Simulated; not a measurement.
# AlN (singlet): one geometry, many settings at distance Al1–N2 = 2.710 Å, part 2 of 2

Gaussian basis; the settings change from run to run. Earlier steps stand in the parts before.

## Step 6: NEVPT4(SD)(4,8)/6-31G

in.yaml

```yaml
crystal:
  periodic: [false, false, false]
  atoms:
    - {symbol: Al, position_ang: [0.000000, 0.000000, 0.000000]}
    - {symbol: N, position_ang: [0.000000, 0.000000, 2.710000]}
basis:
  gaussian: {orbitals: 6-31G, point_charges: [{charge: 0.50, position_ang: [4.772, 0.782, -0.153]}]}
correlation: {method: fic_nevpt4_sd, electrons: valence, active_space: {window: {electrons: 4, orbitals: 8}}}
```

Run with:

```bash
> dft run in.yaml --threads 1 --pin off --events-out ev --progress --plain --max-ram 2393MiB
```

The program printed, shortened:

```text
Functional definition: HF
  name "HF"
  cite "Fock, Z. Phys. 61, 126 (1930) doi:10.1007/BF01340294"
  parent pbe
[...]
270 factors; integrals over basis functions are off by at most 1.6e-4 eV
[...]
mean field -8057.27092006 eV, -296.0992448977 hartree, gradient 1.7e-6 eV, S^2 0.000000; 10 other end points of the search recorded, 0 dependent functions left out; unrestricted orbitals would lower it
reference -8057.27092006 eV, -296.0992448977 hartree; 10, 10 occupied and 12, 12 virtual orbitals, 270 factors
state -8059.82243173 eV, -296.1930112221 hartree
state -8059.82243173 eV, -296.1930112221 hartree; corrected -8061.34859763 eV, -296.2490967844 hartree
Total energy: -8061.34859763 eV, -296.2490967844 hartree
```

It took 2.3 s on 1 thread of AMD EPYC 7B13, shared host; peak memory 0.27 GiB.

From the report: 784 determinants; active occupations 1.86, 1.18, 0.79, 0.12, 0.04, 0.01, 0.00, 0.00.

## Step 7: MP2 on RHF/def2-mTZVP

in.yaml

```yaml
crystal:
  periodic: [false, false, false]
  atoms:
    - {symbol: Al, position_ang: [0.000000, 0.000000, 0.000000]}
    - {symbol: N, position_ang: [0.000000, 0.000000, 2.710000]}
basis:
  gaussian: {orbitals: def2-mTZVP, point_charges: [{charge: -0.50, position_ang: [3.470, 0.567, 0.031]}]}
magnetization: {spin_polarized: false}
correlation: {method: mp2, electrons: all}
scf: {lower_state_search: off}
output: {forces: true}
```

Same command.

The program printed, shortened:

```text
Functional definition: HF
  name "HF"
  cite "Fock, Z. Phys. 61, 126 (1930) doi:10.1007/BF01340294"
  parent pbe
[...]
345 factors; integrals over basis functions are off by at most 2.8e-4 eV
[...]
mean field -8058.99074833 eV, -296.1624474211 hartree, gradient 2.8e-6 eV, S^2 0.000000; 0 other end points of the search recorded, 0 dependent functions left out; unrestricted orbitals would lower it
reference -8058.99074833 eV, -296.1624474211 hartree; 10, 10 occupied and 31, 31 virtual orbitals, 345 factors
second order -7.05537149 eV of doubles, -0.00000000 eV of singles
[...]
Total energy: -8066.04611982 eV, -296.4217275410 hartree
Atom 0 at     0.000000     0.000000     0.000000 Å, force     0.313629     0.051247     2.343591 eV/Å
Atom 1 at     0.000000     0.000000     2.710000 Å, force    -0.057710    -0.009430    -2.296234 eV/Å
Dipole moment:     0.182865     0.029880    -1.093252 e Å
Checks for a lower state left out: starts, cluster_reference, orbital_swaps, neighbouring_geometries, increment
```

Wall time 0.3 s (1 thread of AMD EPYC 7B13, shared host).

## Step 8: NEVPT2(6,5)/6-31G

in.yaml

```yaml
crystal:
  periodic: [false, false, false]
  atoms:
    - {symbol: Al, position_ang: [0.000000, 0.000000, 0.000000]}
    - {symbol: N, position_ang: [0.000000, 0.000000, 2.710000]}
basis:
  gaussian: {orbitals: 6-31G, fitting: {mean_field: def2-universal-jkfit}}
correlation: {method: sc_nevpt2, electrons: outside_noble_gas, active_space: {window: {electrons: 6, orbitals: 5}}}
accuracy: high
```

Launched as before.

The program printed, shortened:

```text
Functional definition: HF
  name "HF"
  cite "Fock, Z. Phys. 61, 126 (1930) doi:10.1007/BF01340294"
  parent pbe
[...]
205 factors; integrals over basis functions are off by at most 1.7e-3 eV
[...]
mean field -8057.36023064 eV, -296.1025270010 hartree, gradient 2.5e-8 eV, S^2 0.000000; 11 other end points of the search recorded, 0 dependent functions left out; unrestricted orbitals would lower it
reference -8057.36023064 eV, -296.1025270010 hartree; 10, 10 occupied and 12, 12 virtual orbitals, 205 factors
state -8059.16454696 eV, -296.1688344027 hartree
state -8059.16454696 eV, -296.1688344027 hartree; corrected -8060.74186051 eV, -296.2267996066 hartree
state -8058.98743635 eV, -296.1623257080 hartree
state -8058.98743635 eV, -296.1623257080 hartree; corrected -8060.53517619 eV, -296.2192040980 hartree
state -8059.16454696 eV, -296.1688344027 hartree; corrected -8060.74186051 eV, -296.2267996066 hartree
state -8058.02183691 eV, -296.1268405831 hartree
state -8058.02183691 eV, -296.1268405831 hartree; corrected -8060.17410606 eV, -296.2059350153 hartree
state -8059.16454696 eV, -296.1688344027 hartree; corrected -8060.74186051 eV, -296.2267996066 hartree
state -8058.57432632 eV, -296.1471441945 hartree
state -8058.57432632 eV, -296.1471441945 hartree; corrected -8060.68104930 eV, -296.2245648361 hartree
state -8059.16454696 eV, -296.1688344027 hartree; corrected -8060.74186051 eV, -296.2267996066 hartree
[...]
Total energy: -8060.74186051 eV, -296.2267996066 hartree
```

Wall time 1.4 s (1 thread of AMD EPYC 7B13, shared host).

From the report: 24 determinants; active occupations 2.00, 1.86, 1.00, 1.00, 0.14.

## Step 9: CCSDT/STO-3G

in.yaml

```yaml
crystal:
  periodic: [false, false, false]
  atoms:
    - {symbol: Al, position_ang: [0.000000, 0.000000, 0.000000]}
    - {symbol: N, position_ang: [0.000000, 0.000000, 2.710000]}
basis:
  gaussian: {orbitals: STO-3G}
magnetization: {spin_polarized: true, initial_magnetization: 0}
hamiltonian: {xc: {name: PBE0}}
correlation: {method: ccsdt, electrons: all}
output: {forces: true}
```

Launched as before.

The program printed, shortened:

```text
Functional definition: PBE0
  name "PBE0"
  cite "Adamo & Barone, J. Chem. Phys. 110, 6158 (1999) doi:10.1063/1.478522"
  cite "Perdew, Burke & Ernzerhof, Phys. Rev. Lett. 77, 3865 (1996) doi:10.1103/PhysRevLett.77.3865"
  parent pbe
[...]
210 factors; integrals over basis functions are off by at most 2.6e-8 eV
[...]
mean field -7975.25208850 eV, -293.0851084325 hartree, gradient 2.1e-6 eV, S^2 1.000000; 12 other end points of the search recorded, 0 dependent functions left out
reference -7959.46622989 eV, -292.5049888286 hartree; 10, 10 occupied and 4, 4 virtual orbitals, 210 factors
second order -1.71108401 eV of doubles, -0.24794768 eV of singles
cycle   1  -1.98626560 eV  change   -2.4e-1 eV  update   1.1e-1
[...]
cycle   6  -4.21545511 eV  change    4.1e-7 eV  update   1.3e-7
WARN: the results are in doubt because among natural orbitals full CI differs from the method by +2.942 eV
[...]
Total energy: -7963.68168501 eV, -292.6599039467 hartree
Atom 0 at     0.000000     0.000000     0.000000 Å, force     0.000000    -0.000000     1.680884 eV/Å
Atom 1 at     0.000000     0.000000     2.710000 Å, force    -0.000000     0.000000    -1.680884 eV/Å
Dipole moment:    -0.000000    -0.000000    -0.406559 e Å
In doubt: among natural orbitals full CI differs from the method by +2.942 eV
```

Wall time 8.5 s (1 thread of AMD EPYC 7B13, shared host).

From the report: ⟨S²⟩ of the determinant 1.000 (pure singlet: 0.00); correlation -4.2155 eV; T1 0.019; largest double amplitude 1.16. The determinant is far from a pure spin state, so its energy mixes those of several spin states (harmless only where they are near-degenerate, as at dissociation). The orbitals are Kohn-Sham ones, so correlation energy and T1 don't compare with those on Hartree-Fock orbitals. Mind the lines of doubt at the end of the log.

## Step 10: CCSDT(Q) on UHF/6-31G

in.yaml

```yaml
crystal:
  periodic: [false, false, false]
  atoms:
    - {symbol: Al, position_ang: [0.000000, 0.000000, 0.000000]}
    - {symbol: N, position_ang: [0.000000, 0.000000, 2.710000]}
basis:
  gaussian: {orbitals: 6-31G}
magnetization: {spin_polarized: true, initial_magnetization: 0}
hamiltonian: {pseudopotentials: {relativity: none}}
correlation: {method: ccsdt_q, electrons: valence, diis_vectors: 12}
```

The command is unchanged.

The program printed, shortened:

```text
Functional definition: HF
  name "HF"
  cite "Fock, Z. Phys. 61, 126 (1930) doi:10.1007/BF01340294"
  parent pbe
[...]
448 factors; integrals over basis functions are off by at most 3.3e-8 eV
[...]
mean field -8059.27978366 eV, -296.1730692735 hartree, gradient 2.7e-6 eV, S^2 1.495570; 37 other end points of the search recorded, 0 dependent functions left out
determinant -8059.27978366 eV, -296.1730692735 hartree, with singles and doubles -8062.59745367 eV, -296.2949913976 hartree
determinant -8059.15460875 eV, -296.1684691803 hartree, with singles and doubles -8062.02284865 eV, -296.2738750524 hartree
determinant -8059.04455606 eV, -296.1644248187 hartree, with singles and doubles -8061.98955061 eV, -296.2726513722 hartree
determinant -8058.91730447 eV, -296.1597484088 hartree, with singles and doubles -8060.16028220 eV, -296.2054269979 hartree
[...]
determinant -8059.27978366 eV, -296.1730692735 hartree, with singles and doubles -8063.07760935 eV, -296.3126367935 hartree
determinant -8059.09363107 eV, -296.1662282920 hartree, with singles and doubles -8063.04901661 eV, -296.3115860293 hartree
6 core orbitals not correlated: weight in the atoms' cores, before any rotation towards them, 1.000 or more for the frozen orbitals, at most 0.000 for the correlated occupied ones
reference -8059.27978366 eV, -296.1730692735 hartree; 4, 4 occupied and 12, 12 virtual orbitals, 448 factors
second order -1.87989676 eV of doubles, -0.00000000 eV of singles
cycle   1  -2.32396163 eV  change   -4.4e-1 eV  update   1.0e-1
[...]
cycle  39  -4.33481541 eV  change    6.1e-8 eV  update   1.6e-7
perturbative correction 0.00757391 eV, 0.0002783360 hartree
WARN: the results are in doubt because among natural orbitals full CI differs from the method by +2.141 eV
Total energy: -8063.60702516 eV, -296.3320924656 hartree
In doubt: among natural orbitals full CI differs from the method by +2.141 eV
```

It took 8.5 s on 1 thread of AMD EPYC 7B13, shared host.

From the report: ⟨S²⟩ of the determinant 1.496 (pure singlet: 0.00); correlation -4.3272 eV; T1 0.117; largest double amplitude 0.94. The determinant is far from a pure spin state, so its energy mixes those of several spin states (harmless only where they are near-degenerate, as at dissociation). Mind the lines of doubt at the end of the log.

## Step 11: The runs in one table

Where basis and cores are those of an earlier FCI/6-31G run (-8061.5975 eV), and the state is the same kind, the miss against it is given. † marks a result that the program doubts.

```
                                           level         correlated  functions  energy (eV)  from FCI (meV)   time
CASSCF(2,9)/6-31G (excited root 3 of an average)                            22   -8055.3652                  6.5 s
                          MRCISD+Q(2,8)/6-31G* †            valence         34   -8063.6553                   13 s
                     CCSD(T) on UHF/def2-mTZVP †  outside noble gas         41   -8066.1427                   11 s
           CCSDT(Q)/6-31G (on r2SCAN orbitals) †  outside noble gas         22   -8061.5588            38.7    9 s
   NEVPT4(SD)(4,8)/6-31G (beside a point charge)            valence         22   -8061.3486                  2.3 s
   MP2 on RHF/def2-mTZVP (beside a point charge)                all         41   -8066.0461                  0.3 s
                               NEVPT2(6,5)/6-31G  outside noble gas         22   -8060.7419           855.7  1.4 s
               CCSDT/STO-3G (on PBE0 orbitals) †                all         14   -7963.6817                  8.5 s
                         CCSDT(Q) on UHF/6-31G †            valence         22   -8063.6070                  8.5 s
```

## Step 12: Results

This closing draws on all 2 parts.

| quantity | value |
| --- | --- |
| runs | 9 |
| quickest | MP2 on RHF/def2-mTZVP (beside a point charge), 0.3 s |
| slowest | MRCISD+Q(2,8)/6-31G* †, 13 s |

Total energies in different bases, with other cores or another treatment of relativity can't be set against each other. MRCISD+Q(2,8)/6-31G* † took 42 times as long as MP2 on RHF/def2-mTZVP (beside a point charge); the jobs differ in more than the method. Among the correlated runs with a miss given, it spans +39 to +856 meV. Cores frozen from Kohn-Sham orbitals shift the total energy.
